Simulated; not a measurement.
**CH₂N (doublet): PBE, BLYP, r2SCAN, B97M-V, PBE0, B3LYP, wB97M-V, B2PLYP over vertical spin and charge gaps, def2-QZVPP**

How well do these functionals follow the top wave-function level for CH₂N (doublet) over vertical spin and charge gaps?

The runs use an electronic-structure code, Gaussian basis; def2-QZVPP, all electrons in the functionals, frozen cores in the correlation of double hybrids and RPA.

The runs, in order: PBE, BLYP, r2SCAN, B97M-V, PBE0, B3LYP, wB97M-V, B2PLYP, at charge 0, doublet; charge 0, quartet; charge 1, singlet; charge 1, triplet.

2 further runs of the same task are left out: 2 set aside as unsound or not needed.

### Step 1. The geometry

The geometry is a PBE0/def2-TZVP stationary point (not a proven minimum).

4 atoms, charge 0, spin multiplicity 2.

Atoms are counted from 1 here; the program's logs count them from 0.

Bond lengths: N1–C2 1.237 Å, C2–H3 1.099 Å, C2–H4 1.099 Å. Angles: N1–C2–H3 121.4°, N1–C2–H4 121.4°, H3–C2–H4 117.1°.

No dispersion term is added; B97M-V, wB97M-V hold VV10 nonlocal correlation. B3LYP takes the VWN-RPA correlation.

The geometry shown and the zero of energy belong to the point charge 0, doublet. The yardstick, UCCSD(T), and other wave-function levels (R restricted, U unrestricted, valence and pair active spaces) come from earlier runs.

### Step 2. PBE, charge 0, doublet

Contents of in.yaml:

```yaml
crystal:
  periodic: [false, false, false]
  atoms:
    - {symbol: N, position_ang: [0.000000, 0.000000, 0.660040]}
    - {symbol: C, position_ang: [0.000000, 0.000000, -0.576764]}
    - {symbol: H, position_ang: [0.000000, -0.937350, -1.149693]}
    - {symbol: H, position_ang: [0.000000, 0.937349, -1.149693]}
basis:
  gaussian: {orbitals: "def2-QZVPP.json"}
magnetization: {spin_polarized: true, initial_magnetization: 1}
hamiltonian: {xc: {name: PBE}}
output: {orbitals: {seedname: orbitals}}
```

Started as:

```console
> dft run in.yaml --threads 1 --pin off --events-out ev --progress --plain --max-ram 2393MiB
```

Log, cut to the lines that bear on the results:

```text
Functional definition: PBE
  name "PBE"
  cite "Perdew, Burke & Ernzerhof, Phys. Rev. Lett. 77, 3865 (1996) doi:10.1103/PhysRevLett.77.3865"
  parent pbe
[...]
470 factors; their error is unknown
[...]
mean field -2555.32178496 eV, -93.9063435381 hartree, gradient 4.2e-5 eV, S^2 0.756676; 0 other end points of the search recorded, 0 dependent functions left out
reference -2555.32182117 eV, -93.9063448688 hartree; 8, 7 occupied and 166, 167 virtual orbitals, 470 factors
Total energy: -2555.32182117 eV, -93.9063448688 hartree
```

Run time: 0.88 s. Hardware: 1 thread of AMD EPYC 9R45, shared host.

From the report: ⟨S²⟩ of the determinant 0.757 (pure doublet: 0.75).

### Step 3. PBE, charge 0, quartet

Edit in.yaml of step 2 so:

```diff
@@ -9,3 +9,3 @@
   gaussian: {orbitals: "def2-QZVPP.json"}
-magnetization: {spin_polarized: true, initial_magnetization: 1}
+magnetization: {spin_polarized: true, initial_magnetization: 3}
 hamiltonian: {xc: {name: PBE}}
```

The command is unchanged.

Log, cut to the lines that bear on the results:

```text
Functional definition: PBE
  name "PBE"
  cite "Perdew, Burke & Ernzerhof, Phys. Rev. Lett. 77, 3865 (1996) doi:10.1103/PhysRevLett.77.3865"
  parent pbe
[...]
470 factors; their error is unknown
[...]
mean field -2549.92226704 eV, -93.7079149145 hartree, gradient 8.2e-6 eV, S^2 3.756449; 4 other end points of the search recorded, 0 dependent functions left out
reference -2549.92230485 eV, -93.7079163038 hartree; 9, 6 occupied and 165, 168 virtual orbitals, 470 factors
Total energy: -2549.92230485 eV, -93.7079163038 hartree
```

It took 1.9 s on 1 thread of AMD EPYC 9R45, shared host.

From the report: ⟨S²⟩ of the determinant 3.756 (pure quartet: 3.75).

From charge 0, doublet: +5.400 eV.

### Step 4. PBE, charge 1, singlet

Edit in.yaml of step 3 so:

```diff
@@ -9,3 +9,4 @@
   gaussian: {orbitals: "def2-QZVPP.json"}
-magnetization: {spin_polarized: true, initial_magnetization: 3}
+total_charge: 1
+magnetization: {spin_polarized: true, initial_magnetization: 0}
 hamiltonian: {xc: {name: PBE}}
```

The command is unchanged.

Log, cut to the lines that bear on the results:

```text
Functional definition: PBE
  name "PBE"
  cite "Perdew, Burke & Ernzerhof, Phys. Rev. Lett. 77, 3865 (1996) doi:10.1103/PhysRevLett.77.3865"
  parent pbe
[...]
470 factors; their error is unknown
[...]
mean field -2544.78253557 eV, -93.5190332665 hartree, gradient 3.6e-5 eV, S^2 0.000000; 1 other end points of the search recorded, 0 dependent functions left out
reference -2544.78256293 eV, -93.5190342721 hartree; 7, 7 occupied and 167, 167 virtual orbitals, 470 factors
Total energy: -2544.78256293 eV, -93.5190342721 hartree
```

Wall time 0.96 s (1 thread of AMD EPYC 9R45, shared host).

From the report: ⟨S²⟩ of the determinant 0.000 (pure singlet: 0.00).

From charge 0, doublet: +10.539 eV.

### Step 5. PBE, charge 1, triplet

Edit in.yaml of step 4 so:

```diff
@@ -10,3 +10,3 @@
 total_charge: 1
-magnetization: {spin_polarized: true, initial_magnetization: 0}
+magnetization: {spin_polarized: true, initial_magnetization: 2}
 hamiltonian: {xc: {name: PBE}}
```

The command is unchanged.

Log, cut to the lines that bear on the results:

```text
Functional definition: PBE
  name "PBE"
  cite "Perdew, Burke & Ernzerhof, Phys. Rev. Lett. 77, 3865 (1996) doi:10.1103/PhysRevLett.77.3865"
  parent pbe
[...]
470 factors; their error is unknown
[...]
mean field -2542.40896282 eV, -93.4318060770 hartree, gradient 9.7e-6 eV, S^2 2.004858; 7 other end points of the search recorded, 0 dependent functions left out
reference -2542.40899286 eV, -93.4318071807 hartree; 8, 6 occupied and 166, 168 virtual orbitals, 470 factors
Total energy: -2542.40899286 eV, -93.4318071807 hartree
```

Wall time 3.8 s (1 thread of AMD EPYC 9R45, shared host); peak memory 0.28 GiB.

From the report: ⟨S²⟩ of the determinant 2.005 (pure triplet: 2.00).

From charge 0, doublet: +12.913 eV.

### Step 6. BLYP, charge 0, doublet

Edit in.yaml of step 5 so:

```diff
@@ -9,5 +9,3 @@
   gaussian: {orbitals: "def2-QZVPP.json"}
-total_charge: 1
-magnetization: {spin_polarized: true, initial_magnetization: 2}
-hamiltonian: {xc: {name: PBE}}
-output: {orbitals: {seedname: orbitals}}
+magnetization: {spin_polarized: true, initial_magnetization: 1}
+hamiltonian: {xc: {name: BLYP}}
```

Launched as before.

Log, cut to the lines that bear on the results:

```text
Functional definition: BLYP
  name "BLYP"
  cite "Becke, Phys. Rev. A 38, 3098 (1988) doi:10.1103/PhysRevA.38.3098"
  cite "Lee, Yang & Parr, Phys. Rev. B 37, 785 (1988) doi:10.1103/PhysRevB.37.785"
[...]
470 factors; their error is unknown
[...]
mean field -2557.88209186 eV, -94.0004330809 hartree, gradient 3.0e-6 eV, S^2 0.756208; 0 other end points of the search recorded, 0 dependent functions left out
reference -2557.88236351 eV, -94.0004430641 hartree; 8, 7 occupied and 166, 167 virtual orbitals, 470 factors
Total energy: -2557.88236351 eV, -94.0004430641 hartree
```

Wall time 0.9 s (1 thread of AMD EPYC 9R45, shared host).

From the report: ⟨S²⟩ of the determinant 0.756 (pure doublet: 0.75).

### Step 7. BLYP, charge 0, quartet

Edit in.yaml of step 6 so:

```diff
@@ -9,3 +9,3 @@
   gaussian: {orbitals: "def2-QZVPP.json"}
-magnetization: {spin_polarized: true, initial_magnetization: 1}
+magnetization: {spin_polarized: true, initial_magnetization: 3}
 hamiltonian: {xc: {name: BLYP}}
```

Launched as before.

Log, cut to the lines that bear on the results:

```text
Functional definition: BLYP
  name "BLYP"
  cite "Becke, Phys. Rev. A 38, 3098 (1988) doi:10.1103/PhysRevA.38.3098"
  cite "Lee, Yang & Parr, Phys. Rev. B 37, 785 (1988) doi:10.1103/PhysRevB.37.785"
[...]
470 factors; their error is unknown
[...]
mean field -2552.39678550 eV, -93.7988517905 hartree, gradient 3.2e-5 eV, S^2 3.755843; 4 other end points of the search recorded, 0 dependent functions left out
reference -2552.39706194 eV, -93.7988619493 hartree; 9, 6 occupied and 165, 168 virtual orbitals, 470 factors
Total energy: -2552.39706194 eV, -93.7988619493 hartree
```

It took 1.9 s on 1 thread of AMD EPYC 9R45, shared host.

From the report: ⟨S²⟩ of the determinant 3.756 (pure quartet: 3.75).

From charge 0, doublet: +5.485 eV.

### Step 8. BLYP, charge 1, singlet

Edit in.yaml of step 7 so:

```diff
@@ -9,3 +9,4 @@
   gaussian: {orbitals: "def2-QZVPP.json"}
-magnetization: {spin_polarized: true, initial_magnetization: 3}
+total_charge: 1
+magnetization: {spin_polarized: true, initial_magnetization: 0}
 hamiltonian: {xc: {name: BLYP}}
```

The command is unchanged.

Log, cut to the lines that bear on the results:

```text
Functional definition: BLYP
  name "BLYP"
  cite "Becke, Phys. Rev. A 38, 3098 (1988) doi:10.1103/PhysRevA.38.3098"
  cite "Lee, Yang & Parr, Phys. Rev. B 37, 785 (1988) doi:10.1103/PhysRevB.37.785"
[...]
470 factors; their error is unknown
[...]
mean field -2547.45968545 eV, -93.6174167102 hartree, gradient 4.0e-5 eV, S^2 0.000000; 1 other end points of the search recorded, 0 dependent functions left out
reference -2547.45990906 eV, -93.6174249278 hartree; 7, 7 occupied and 167, 167 virtual orbitals, 470 factors
Total energy: -2547.45990906 eV, -93.6174249278 hartree
```

Run time: 1.1 s. Hardware: 1 thread of AMD EPYC 9R45, shared host.

From the report: ⟨S²⟩ of the determinant 0.000 (pure singlet: 0.00).

From charge 0, doublet: +10.422 eV.

### Step 9. BLYP, charge 1, triplet

Edit in.yaml of step 8 so:

```diff
@@ -10,3 +10,3 @@
 total_charge: 1
-magnetization: {spin_polarized: true, initial_magnetization: 0}
+magnetization: {spin_polarized: true, initial_magnetization: 2}
 hamiltonian: {xc: {name: BLYP}}
```

The command is unchanged.

Log, cut to the lines that bear on the results:

```text
Functional definition: BLYP
  name "BLYP"
  cite "Becke, Phys. Rev. A 38, 3098 (1988) doi:10.1103/PhysRevA.38.3098"
  cite "Lee, Yang & Parr, Phys. Rev. B 37, 785 (1988) doi:10.1103/PhysRevB.37.785"
[...]
470 factors; their error is unknown
[...]
mean field -2545.06651671 eV, -93.5294693809 hartree, gradient 9.7e-6 eV, S^2 2.004201; 8 other end points of the search recorded, 0 dependent functions left out
reference -2545.06674766 eV, -93.5294778684 hartree; 8, 6 occupied and 166, 168 virtual orbitals, 470 factors
Total energy: -2545.06674766 eV, -93.5294778684 hartree
```

It took 4.8 s on 1 thread of AMD EPYC 9R45, shared host; peak memory 0.28 GiB.

From the report: ⟨S²⟩ of the determinant 2.004 (pure triplet: 2.00).

From charge 0, doublet: +12.816 eV.

### Step 10. r2SCAN, charge 0, doublet

Edit in.yaml of step 9 so:

```diff
@@ -9,4 +9,3 @@
   gaussian: {orbitals: "def2-QZVPP.json"}
-total_charge: 1
-magnetization: {spin_polarized: true, initial_magnetization: 2}
-hamiltonian: {xc: {name: BLYP}}
+magnetization: {spin_polarized: true, initial_magnetization: 1}
+hamiltonian: {xc: {name: r2SCAN}}
```

Same command.

Log, cut to the lines that bear on the results:

```text
Functional definition: r2SCAN
  name "r2SCAN"
  cite "Furness, Kaplan, Ning, Perdew & Sun, J. Phys. Chem. Lett. 11, 8208 (2020) doi:10.1021/acs.jpclett.0c02405"
  cite "Furness, Kaplan, Ning, Perdew & Sun, J. Phys. Chem. Lett. 11, 9248 (2020) doi:10.1021/acs.jpclett.0c03077"
  parent r2scan
[...]
470 factors; their error is unknown
[...]
mean field -2557.04468326 eV, -93.9696588826 hartree, gradient 3.3e-5 eV, S^2 0.763331; 0 other end points of the search recorded, 0 dependent functions left out
reference -2557.04469573 eV, -93.9696593408 hartree; 8, 7 occupied and 166, 167 virtual orbitals, 470 factors
Total energy: -2557.04469573 eV, -93.9696593408 hartree
```

It took 1.6 s on 1 thread of AMD EPYC 9R45, shared host; peak memory 0.25 GiB.

From the report: ⟨S²⟩ of the determinant 0.763 (pure doublet: 0.75).

### Step 11. r2SCAN, charge 0, quartet

Edit in.yaml of step 10 so:

```diff
@@ -9,3 +9,3 @@
   gaussian: {orbitals: "def2-QZVPP.json"}
-magnetization: {spin_polarized: true, initial_magnetization: 1}
+magnetization: {spin_polarized: true, initial_magnetization: 3}
 hamiltonian: {xc: {name: r2SCAN}}
```

The command is unchanged.

Log, cut to the lines that bear on the results:

```text
Functional definition: r2SCAN
  name "r2SCAN"
  cite "Furness, Kaplan, Ning, Perdew & Sun, J. Phys. Chem. Lett. 11, 8208 (2020) doi:10.1021/acs.jpclett.0c02405"
  cite "Furness, Kaplan, Ning, Perdew & Sun, J. Phys. Chem. Lett. 11, 9248 (2020) doi:10.1021/acs.jpclett.0c03077"
  parent r2scan
[...]
470 factors; their error is unknown
[...]
mean field -2551.95382456 eV, -93.7825732762 hartree, gradient 3.1e-5 eV, S^2 3.763347; 1 other end points of the search recorded, 0 dependent functions left out
reference -2551.95383770 eV, -93.7825737590 hartree; 9, 6 occupied and 165, 168 virtual orbitals, 470 factors
Total energy: -2551.95383770 eV, -93.7825737590 hartree
```

It took 1.8 s on 1 thread of AMD EPYC 9R45, shared host; peak memory 0.25 GiB.

From the report: ⟨S²⟩ of the determinant 3.763 (pure quartet: 3.75).

From charge 0, doublet: +5.091 eV.

### Step 12. r2SCAN, charge 1, singlet

Edit in.yaml of step 11 so:

```diff
@@ -9,3 +9,4 @@
   gaussian: {orbitals: "def2-QZVPP.json"}
-magnetization: {spin_polarized: true, initial_magnetization: 3}
+total_charge: 1
+magnetization: {spin_polarized: true, initial_magnetization: 0}
 hamiltonian: {xc: {name: r2SCAN}}
```

Launched as before.

Log, cut to the lines that bear on the results:

```text
Functional definition: r2SCAN
  name "r2SCAN"
  cite "Furness, Kaplan, Ning, Perdew & Sun, J. Phys. Chem. Lett. 11, 8208 (2020) doi:10.1021/acs.jpclett.0c02405"
  cite "Furness, Kaplan, Ning, Perdew & Sun, J. Phys. Chem. Lett. 11, 9248 (2020) doi:10.1021/acs.jpclett.0c03077"
  parent r2scan
[...]
470 factors; their error is unknown
[...]
mean field -2546.27424403 eV, -93.5738525415 hartree, gradient 8.7e-6 eV, S^2 0.000000; 2 other end points of the search recorded, 0 dependent functions left out
reference -2546.27425224 eV, -93.5738528432 hartree; 7, 7 occupied and 167, 167 virtual orbitals, 470 factors
Total energy: -2546.27425224 eV, -93.5738528432 hartree
```

It took 3 s on 1 thread of AMD EPYC 9R45, shared host; peak memory 0.29 GiB.

From the report: ⟨S²⟩ of the determinant 0.000 (pure singlet: 0.00).

From charge 0, doublet: +10.770 eV.

### Step 13. r2SCAN, charge 1, triplet

Edit in.yaml of step 12 so:

```diff
@@ -10,3 +10,3 @@
 total_charge: 1
-magnetization: {spin_polarized: true, initial_magnetization: 0}
+magnetization: {spin_polarized: true, initial_magnetization: 2}
 hamiltonian: {xc: {name: r2SCAN}}
```

Same command.

Log, cut to the lines that bear on the results:

```text
Functional definition: r2SCAN
  name "r2SCAN"
  cite "Furness, Kaplan, Ning, Perdew & Sun, J. Phys. Chem. Lett. 11, 8208 (2020) doi:10.1021/acs.jpclett.0c02405"
  cite "Furness, Kaplan, Ning, Perdew & Sun, J. Phys. Chem. Lett. 11, 9248 (2020) doi:10.1021/acs.jpclett.0c03077"
  parent r2scan
[...]
470 factors; their error is unknown
[...]
mean field -2544.24076174 eV, -93.4991234458 hartree, gradient 1.4e-5 eV, S^2 2.011178; 9 other end points of the search recorded, 0 dependent functions left out
reference -2544.24077086 eV, -93.4991237808 hartree; 8, 6 occupied and 166, 168 virtual orbitals, 470 factors
Total energy: -2544.24077086 eV, -93.4991237808 hartree
```

Run time: 10 s. Hardware: 1 thread of AMD EPYC 9R45, shared host; peak memory 0.31 GiB.

From the report: ⟨S²⟩ of the determinant 2.011 (pure triplet: 2.00).

From charge 0, doublet: +12.804 eV.

(Continued in part 2 of 3.)
